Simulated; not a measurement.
# BNH (quartet): correlated methods under varied settings at scale of all distances = 1.970, part 3 of 3

Gaussian basis; the settings change from run to run.

## 7. CCSD(T) on ROHF/6-31++G**

Contents of in.yaml:

```yaml
crystal:
  periodic: [false, false, false]
  atoms:
    - {symbol: B, position_ang: [0.000000, 0.157111, 1.701637]}
    - {symbol: N, position_ang: [0.000000, -0.231706, -1.158216]}
    - {symbol: H, position_ang: [0.000000, 1.534718, -2.156497]}
basis:
  gaussian: {orbitals: "6-31++G**"}
magnetization: {spin_polarized: false, initial_magnetization: 3}
correlation: {method: ccsd_t, electrons: all}
accuracy: high
scf: {omitted_lower_state_checks: [cluster_reference]}
```

Command:

```
dft run in.yaml --threads 1 --pin off --events-out ev --progress --plain --max-ram 2393MiB
```

The log of the run (excerpt; [...] marks lines left out):

```text
Functional definition: HF
  name "HF"
  cite "Fock, Z. Phys. 61, 126 (1930) doi:10.1007/BF01340294"
  parent pbe
[...]
808 factors; integrals over basis functions are off by at most 3.5e-9 eV
[...]
mean field -2157.94247595 eV, -79.3029232852 hartree, gradient 2.9e-8 eV, S^2 3.750000; 20 other end points of the search recorded, 0 dependent functions left out
reference -2157.94247595 eV, -79.3029232852 hartree; 8, 5 occupied and 36, 39 virtual orbitals, 808 factors
second order -4.97187921 eV of doubles, -0.18485525 eV of singles
cycle   1  -6.04549878 eV  change   -9.8e-1 eV  update   1.3e-1
[...]
cycle  42  -7.22311130 eV  change  -8.1e-11 eV  update   1.1e-9
perturbative correction -0.23369805 eV, -0.0085882449 hartree
WARN: these amplitudes may be one of several solutions (largest doubles amplitude 0.25, level shift 0.51 eV)
Total energy: -2165.39928530 eV, -79.5769559744 hartree
Checks for a lower state left out: cluster_reference
```

It took 5.5 s on 1 thread of Arm Neoverse V1, shared host.

From the report: correlation -7.4568 eV; T1 0.093; largest double amplitude 0.25. The report flags that the cluster equations may have other roots.

## 8. BCCD(T) on UHF/cc-pVDZ

Contents of in.yaml:

```yaml
crystal:
  periodic: [false, false, false]
  atoms:
    - {symbol: B, position_ang: [0.000000, 0.157111, 1.701637]}
    - {symbol: N, position_ang: [0.000000, -0.231706, -1.158216]}
    - {symbol: H, position_ang: [0.000000, 1.534718, -2.156497]}
basis:
  gaussian: {orbitals: cc-pVDZ}
magnetization: {spin_polarized: true, initial_magnetization: 3}
correlation: {method: bccd_t, electrons: outside_noble_gas}
accuracy: high
```

Same command.

The log of the run (excerpt; [...] marks lines left out):

```text
Functional definition: HF
  name "HF"
  cite "Fock, Z. Phys. 61, 126 (1930) doi:10.1007/BF01340294"
  parent pbe
[...]
625 factors; integrals over basis functions are off by at most 2.1e-9 eV
[...]
mean field -2161.10240226 eV, -79.4190484354 hartree, gradient 3.7e-12 eV, S^2 4.649848; 35 other end points of the search recorded, 0 dependent functions left out
[...]
reference -2161.10240226 eV, -79.4190484354 hartree; 6, 3 occupied and 25, 28 virtual orbitals, 625 factors
second order -3.05849403 eV of doubles, -0.00000000 eV of singles
cycle   1  -4.24526028 eV  change   -7.9e-3 eV  update   1.9e-2
[...]
cycle  39  -4.22963628 eV  change   4.2e-12 eV  update  8.1e-10
perturbative correction -0.10391656 eV, -0.0038188630 hartree
Total energy: -2165.43595510 eV, -79.5783035649 hartree
```

It took 11 s on 1 thread of Arm Neoverse V1, shared host.

From the report: ⟨S²⟩ of the determinant 4.650 (pure quartet: 3.75); correlation -4.3336 eV; largest double amplitude 0.11. The determinant is far from a pure spin state, so its energy mixes those of several spin states (harmless only where they are near-degenerate, as at dissociation).

## 9. NEVPT2(5,8)/cc-pVDZ

in.yaml: that of step 8 with these lines changed.

```diff
@@ -8,4 +8,3 @@
   gaussian: {orbitals: cc-pVDZ}
-magnetization: {spin_polarized: true, initial_magnetization: 3}
-correlation: {method: bccd_t, electrons: outside_noble_gas}
-accuracy: high
+magnetization: {spin_polarized: false, initial_magnetization: 3}
+correlation: {method: sc_nevpt2, electrons: valence, active_space: {window: {electrons: 5, orbitals: 8}}}
```

Same command.

The log of the run (excerpt; [...] marks lines left out):

```text
Functional definition: HF
  name "HF"
  cite "Fock, Z. Phys. 61, 126 (1930) doi:10.1007/BF01340294"
  parent pbe
[...]
313 factors; integrals over basis functions are off by at most 8.6e-4 eV
[...]
mean field -2158.15429604 eV, -79.3107075300 hartree, gradient 1.8e-6 eV, S^2 3.750000; 17 other end points of the search recorded, 0 dependent functions left out
reference -2158.15429604 eV, -79.3107075300 hartree; 8, 5 occupied and 25, 28 virtual orbitals, 313 factors
state -2161.52602906 eV, -79.4346164329 hartree
state -2161.52602906 eV, -79.4346164329 hartree; corrected -2164.46815136 eV, -79.5427374332 hartree
Total energy: -2164.46815136 eV, -79.5427374332 hartree
```

Wall time 7 s (1 thread of Arm Neoverse V1, shared host).

From the report: 300 determinants; active occupations 1.52, 1.00, 1.00, 1.00, 0.48, 0.00, 0.00, 0.00.

## 10. CASSCF(7,8)/cc-pVDZ

in.yaml: that of step 9 with these lines changed.

```diff
@@ -9,2 +9,4 @@
 magnetization: {spin_polarized: false, initial_magnetization: 3}
-correlation: {method: sc_nevpt2, electrons: valence, active_space: {window: {electrons: 5, orbitals: 8}}}
+correlation: {active_space: {window: {electrons: 7, orbitals: 8}}}
+scf: {lower_state_search: light}
+output: {forces: true}
```

The command is unchanged.

The log of the run (excerpt; [...] marks lines left out):

```text
Functional definition: HF
  name "HF"
  cite "Fock, Z. Phys. 61, 126 (1930) doi:10.1007/BF01340294"
  parent pbe
[...]
313 factors; integrals over basis functions are off by at most 8.6e-4 eV
[...]
mean field -2158.15429604 eV, -79.3107075300 hartree, gradient 1.8e-6 eV, S^2 3.750000; 17 other end points of the search recorded, 0 dependent functions left out
reference -2158.15429604 eV, -79.3107075300 hartree; 8, 5 occupied and 25, 28 virtual orbitals, 313 factors
state -2162.09872983 eV, -79.4556627983 hartree
[...]
Total energy: -2162.09872983 eV, -79.4556627983 hartree
Atom 0 at     0.000000     0.157111     1.701637 Å, force    -0.000000     0.020995     0.157759 eV/Å
Atom 1 at     0.000000    -0.231706    -1.158216 Å, force     0.000000     0.778047    -0.608596 eV/Å
Atom 2 at     0.000000     1.534718    -2.156497 Å, force    -0.000000    -0.799041     0.450837 eV/Å
Dipole moment:    -0.000000     0.027612    -0.065478 e Å
```

Run time: 13 s. Hardware: 1 thread of Arm Neoverse V1, shared host.

From the report: 1,568 determinants; active occupations 1.89, 1.50, 1.00, 1.00, 1.00, 0.51, 0.06, 0.05.

## 11. All runs side by side

 † marks a result that the program doubts.

```
                                       level         correlated  functions  energy (eV)    time
                                CISD/cc-pVDZ            valence         33   -2164.3379   3.3 s
        CISDT/STO-3G (beside a point charge)                all         11   -2132.8502  0.64 s
CASSCF(5,5)/cc-pVDZ (mean of several states)                            33   -2159.0706   2.3 s
            BCCD(T)/STO-3G (on PBE orbitals)  outside noble gas         11   -2132.9709   5.5 s
                      CCSDT(Q) on UHF/STO-3G                all         11   -2132.9871    12 s
                 CCSD(T) on ROHF/6-31++G** †                all         44   -2165.3993   5.5 s
                      BCCD(T) on UHF/cc-pVDZ  outside noble gas         33   -2165.4360    11 s
                         NEVPT2(5,8)/cc-pVDZ            valence         33   -2164.4682     7 s
                         CASSCF(7,8)/cc-pVDZ                            33   -2162.0987    13 s
```

## 12. Summary of results

What follows sums up all 3 parts.

| quantity | value |
| --- | --- |
| runs | 9 |
| quickest | CISDT/STO-3G (beside a point charge), 0.64 s |
| slowest | CASSCF(7,8)/cc-pVDZ, 13 s |

**Reading.** Total energies in different bases, with other cores or another treatment of relativity can't be set against each other. CASSCF(7,8)/cc-pVDZ took 20 times as long as CISDT/STO-3G (beside a point charge); the jobs differ in more than the method.
